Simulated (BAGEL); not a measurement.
# C5H8 (SMILES C=C=C(C)C): B3LYP/6-31G(d) (density fitting with cc-pvqz-jkfit, spherical functions)

What is the energy change on altering one bond length of C5H8 at B3LYP/6-31G* (density fitting with cc-pvqz-jkfit, spherical functions)? 

Program for the calculation: BAGEL 1.2.2.

1 further run of the same task is left out (it didn't finish).

**What was measured.**

NIST CCCBDB quotes, for the gas: dipole moment 0.55 D.

How close the calculation comes is told below.

## (1) The molecule

The species is C5H8 (13 atoms), meant as a singlet with charge 0. SMILES: `C=C=C(C)C`. The shape is that of a PBE0-D4/def2-TZVP optimisation.

Bond lengths: C1–C2 1.301 Å, C2–C3 1.304 Å, C3–C4 1.501 Å, C3–C5 1.501 Å, C1–H6 1.086 Å, C1–H7 1.086 Å, C4–H8 1.095 Å, C4–H9 1.089 Å, C4–H10 1.095 Å, C5–H11 1.095 Å, C5–H12 1.095 Å, C5–H13 1.089 Å. Some angles: C1–C2–C3 180.0°, C2–C3–C4 121.6°, C2–C3–C5 121.6°, C4–C3–C5 116.8°, C2–C1–H6 121.4°, C2–C1–H7 121.4°, C3–C4–H8 110.4°, C3–C4–H9 111.7°, C3–C4–H10 110.4°, C3–C5–H11 110.4°.

## (2) The energy at B3LYP/6-31G(d) (density fitting with cc-pvqz-jkfit, spherical functions)

Input file calc.json:

```json
{ "bagel": [

{
  "title": "molecule",
  "basis": "6-31gs.json",
  "df_basis": "cc-pvqz-jkfit",
  "angstrom": true,
  "geometry": [
    { "atom": "C", "xyz": [   -1.820820,    0.665170,   -1.416290 ] },
    { "atom": "C", "xyz": [   -0.833910,    0.304840,   -0.648500 ] },
    { "atom": "C", "xyz": [    0.155090,   -0.056520,    0.120770 ] },
    { "atom": "C", "xyz": [    0.831080,    0.916070,    1.043000 ] },
    { "atom": "C", "xyz": [    0.672960,   -1.465510,    0.126930 ] },
    { "atom": "H", "xyz": [   -2.851840,    0.603780,   -1.080100 ] },
    { "atom": "H", "xyz": [   -1.649170,    1.040300,   -2.421080 ] },
    { "atom": "H", "xyz": [    0.757220,    0.573430,    2.080400 ] },
    { "atom": "H", "xyz": [    0.391020,    1.910190,    0.974110 ] },
    { "atom": "H", "xyz": [    1.897460,    0.989890,    0.805400 ] },
    { "atom": "H", "xyz": [    0.590230,   -1.898640,    1.129240 ] },
    { "atom": "H", "xyz": [    1.733980,   -1.483800,   -0.143160 ] },
    { "atom": "H", "xyz": [    0.126690,   -2.099200,   -0.570700 ] }
  ]
},
{
  "title": "ks",
  "xc_func": "b3lyp"
},
{
  "title": "print",
  "file": "orbitals.molden",
  "orbitals": true
}

]}
```

The basis set 6-31G* is read from a file made from the Basis Set Exchange's data (not shown).

Launch:

```bash
$ BAGEL_NUM_THREADS=1 BAGEL calc.json > calc.out
```

Output:

```text
* using 1 threads per process

  ===============================================================
  ===============================================================

  *** Geometry ***

  { "atom" : "C", "xyz" : [     -3.440851,      1.256989,     -2.676400 ] },
  { "atom" : "C", "xyz" : [     -1.575862,      0.576064,     -1.225487 ] },
  { "atom" : "C", "xyz" : [      0.293078,     -0.106807,      0.228222 ] },
  { "atom" : "C", "xyz" : [      1.570514,      1.731121,      1.970984 ] },
  { "atom" : "C", "xyz" : [      1.271710,     -2.769413,      0.239863 ] },
  { "atom" : "H", "xyz" : [     -5.389197,      1.140979,     -2.041093 ] },
  { "atom" : "H", "xyz" : [     -3.116480,      1.965882,     -4.575178 ] },
  { "atom" : "H", "xyz" : [      1.430938,      1.083626,      3.931386 ] },
  { "atom" : "H", "xyz" : [      0.738921,      3.609736,      1.840801 ] },
  { "atom" : "H", "xyz" : [      3.585680,      1.870621,      1.521985 ] },
  { "atom" : "H", "xyz" : [      1.115373,     -3.587910,      2.133954 ] },
  { "atom" : "H", "xyz" : [      3.276747,     -2.803976,     -0.270533 ] },
  { "atom" : "H", "xyz" : [      0.239409,     -3.966913,     -1.078467 ] },

  Number of auxiliary basis functions:      938

  Since a DF basis is specified, we compute 2- and 3-index integrals:
    o Being stored without compression. Storage requirement is 0.055 GB

  Number of basis functions:       86
  Number of electrons      :       38

    * METHOD: MOLECULE                             1.10

  *** Kohn-Sham DFT ***

    * Removing 25714 points whose weight is below 1.00e-10
    * Grid points: 168064

  === Nuclear Repulsion ===
   157.9181337097

       - DIIS with orbital gradients will be used.

  === KS iteration (b3lyp / 6-31gs.json) ===
      0       -151.97323808          0.16065071           0.60
      1       -165.40531567          0.12029933           0.60
      2       -151.91019451          0.23360766           0.58
      3       -178.59639307          0.13799237           0.58
      4       -189.22387279          0.11361583           0.59
      5       -190.55083000          0.09613722           0.59
      6       -191.11824439          0.08942595           0.59
      7       -185.00360453          0.10507710           0.59
      8       -194.82677917          0.03034487           0.59
      9       -195.14428581          0.01660771           0.59
     10       -195.25861627          0.00812375           0.59
     11       -195.28385714          0.00317748           0.59
     12       -195.28949302          0.00069341           0.59
     13       -195.28969385          0.00036624           0.59
     14       -195.28975065          0.00008663           0.59
     15       -195.28975516          0.00000831           0.59
     16       -195.28975519          0.00000340           0.59
     17       -195.28975519          0.00000215           0.58
     18       -195.28975519          0.00000069           0.59
     19       -195.28975519          0.00000017           0.60
     20       -195.28975519          0.00000003           0.59
     21       -195.28975519          0.00000002           0.59
     22       -195.28975519          0.00000000           0.60
    * SCF iteration converged.

    * Permanent dipole moment:
           (   -0.174756,     0.063866,    -0.135844) a.u.

    * METHOD: KS                                  14.83

    * METHOD: PRINT                                0.02

  ===============================================================
```

Wall time 16 s (1 thread of Arm Neoverse V1, shared host); peak memory 0.66 GiB.

## (3) The distorted shape

Input file dft.json:

```json
{ "bagel" : [

{
  "title" : "molecule",
  "basis" : "6-31gs.json",
  "df_basis" : "cc-pvqz-jkfit",
  "angstrom" : true,
  "geometry" : [
    { "atom" : "C", "xyz" : [   -2.673888,    0.606116,   -1.226218 ] },
    { "atom" : "C", "xyz" : [   -1.686978,    0.245786,   -0.458428 ] },
    { "atom" : "C", "xyz" : [   -0.697978,   -0.115574,    0.310842 ] },
    { "atom" : "C", "xyz" : [   -0.021988,    0.857016,    1.233072 ] },
    { "atom" : "C", "xyz" : [   -0.180108,   -1.524564,    0.317002 ] },
    { "atom" : "H", "xyz" : [   -3.704908,    0.544726,   -0.890028 ] },
    { "atom" : "H", "xyz" : [   -2.502238,    0.981246,   -2.231008 ] },
    { "atom" : "H", "xyz" : [   -0.095848,    0.514376,    2.270472 ] },
    { "atom" : "H", "xyz" : [   -0.462048,    1.851136,    1.164182 ] },
    { "atom" : "H", "xyz" : [    1.897460,    0.989890,    0.805400 ] },
    { "atom" : "H", "xyz" : [   -0.262838,   -1.957694,    1.319312 ] },
    { "atom" : "H", "xyz" : [    0.880912,   -1.542854,    0.046912 ] },
    { "atom" : "H", "xyz" : [   -0.726378,   -2.158254,   -0.380628 ] }
  ]
},
{
  "title" : "ks",
  "xc_func" : "b3lyp"
},
{
  "title" : "print",
  "file" : "orbitals.molden",
  "orbitals" : true
}

]}
```

The basis set 6-31G* is read from a file made from the Basis Set Exchange's data (not shown).

Launch:

```bash
$ BAGEL_NUM_THREADS=1 BAGEL dft.json > dft.out
```

Output:

```text
* using 1 threads per process

  ===============================================================
  ===============================================================

  *** Geometry ***

  { "atom" : "C", "xyz" : [     -5.052916,      1.145393,     -2.317216 ] },
  { "atom" : "C", "xyz" : [     -3.187926,      0.464468,     -0.866303 ] },
  { "atom" : "C", "xyz" : [     -1.318987,     -0.218403,      0.587406 ] },
  { "atom" : "C", "xyz" : [     -0.041551,      1.619526,      2.330168 ] },
  { "atom" : "C", "xyz" : [     -0.340355,     -2.881008,      0.599047 ] },
  { "atom" : "H", "xyz" : [     -7.001261,      1.029383,     -1.681909 ] },
  { "atom" : "H", "xyz" : [     -4.728545,      1.854286,     -4.215994 ] },
  { "atom" : "H", "xyz" : [     -0.181126,      0.972030,      4.290570 ] },
  { "atom" : "H", "xyz" : [     -0.873144,      3.498140,      2.199985 ] },
  { "atom" : "H", "xyz" : [      3.585680,      1.870621,      1.521985 ] },
  { "atom" : "H", "xyz" : [     -0.496692,     -3.699505,      2.493138 ] },
  { "atom" : "H", "xyz" : [      1.664682,     -2.915572,      0.088651 ] },
  { "atom" : "H", "xyz" : [     -1.372655,     -4.078509,     -0.719283 ] },

  Number of auxiliary basis functions:      938

  Since a DF basis is specified, we compute 2- and 3-index integrals:
    o Being stored without compression. Storage requirement is 0.055 GB

  Number of basis functions:       86
  Number of electrons      :       38

    * METHOD: MOLECULE                             1.11

  *** Kohn-Sham DFT ***

    * Removing 24735 points whose weight is below 1.00e-10
    * Grid points: 169043

  === Nuclear Repulsion ===
   155.5621390681

       - DIIS with orbital gradients will be used.

  === KS iteration (b3lyp / 6-31gs.json) ===
      0       -151.38415247          0.16015395           0.61
      1       -164.15204161          0.11952814           0.59
      2       -149.47577942          0.19915251           0.59
      3       -180.14786231          0.12657090           0.60
      4       -180.43681422          0.14298050           0.59
      5       -191.18694510          0.08530221           0.59
      6       -192.17549030          0.07535140           0.58
      7       -187.95943246          0.09698508           0.59
      8       -195.07669515          0.01415379           0.59
      9       -195.10396252          0.01059636           0.58
     10       -195.15920040          0.00378253           0.59
     11       -195.17044956          0.00127786           0.59
     12       -195.17148943          0.00054175           0.59
     13       -195.17164407          0.00009017           0.59
     14       -195.17164683          0.00005426           0.60
     15       -195.17164828          0.00002007           0.59
     16       -195.17164839          0.00001434           0.59
     17       -195.17164849          0.00000216           0.59
     18       -195.17164849          0.00000060           0.60
     19       -195.17164849          0.00000033           0.60
     20       -195.17164849          0.00000006           0.60
     21       -195.17164849          0.00000004           0.60
     22       -195.17164849          0.00000001           0.59
     23       -195.17164849          0.00000000           0.59
    * SCF iteration converged.

    * Permanent dipole moment:
           (    0.486070,     0.170361,    -0.046088) a.u.

    * METHOD: KS                                  15.45

    * METHOD: PRINT                                0.02

  ===============================================================
```

Run time: 17 s. Hardware: 1 thread of Arm Neoverse V1, shared host; peak memory 0.66 GiB.

## (4) Outcome

At B3LYP/6-31G* (density fitting with cc-pvqz-jkfit, spherical functions):

| quantity | value |
| --- | --- |
| first shape: total energy | -195.28976 Eh |
| first shape: dipole moment | 0.59 D |
| first shape: HOMO energy | -6.39 eV |
| first shape: LUMO energy | 0.93 eV |
| first shape: HOMO–LUMO gap | 7.32 eV |
| distorted shape: total energy | -195.17165 Eh |
| distorted shape: dipole moment | 1.31 D |
| distorted shape: HOMO energy | -6.44 eV |
| distorted shape: LUMO energy | -1.68 eV |
| distorted shape: HOMO–LUMO gap | 4.76 eV |
| energy change with the C4–H10 bond stretched from 1.095 to 1.971 Å | 3.214 eV |

**Reading.** With the C4–H10 bond stretched from 1.095 to 1.971 Å the energy rises by 3.21 eV (310 kJ/mol). The first shape isn't relaxed at this level, so the change isn't measured from a minimum. A restricted reference can't describe the breaking bond well at this length. Experiment gives 0.55 D for the dipole moment (NIST CCCBDB), so the computed value is 0.04 D (6 %) too high.
